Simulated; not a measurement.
Chalcopyrite CdGeAs2 was calculated with r²SCAN-D4 (PAW).

Numerical settings: plane-wave cutoff 560 eV, 8×8×8 k mesh, Fermi–Dirac smearing 0.01 eV, scalar-relativistic PAW data made under PBE.

Response to compression and expansion:

Shape and atoms are relaxed at each volume.

```csv
V (Å³/atom),P (GPa),direct gap at Γ (eV),c (Å),a (Å)
23.969,2.85,0.402,11.068,5.886
24.469,1.35,0.282,11.159,5.923
24.968,0.00,0.167,11.243,5.961
25.467,-1.20,0.059,11.334,5.996
25.967,-2.25,0.045,11.416,6.033
```

Measured, for comparison: band gap 0.57 eV (temperature not stated, no zero-point or thermal correction, direct; as tabulated in Rashkeev et al. (1999), arXiv:cond-mat/9809378).

The gap is the separation between the highest filled and lowest empty band by band count, so it can't turn negative. Its steady fall up to 25.467 Å³/atom suggests that the band edges have crossed by 25.967 Å³/atom: the 0.045 eV there is then a separation of inverted bands, not a levelling-off of the normal gap.

Spin–orbit coupling is not included.
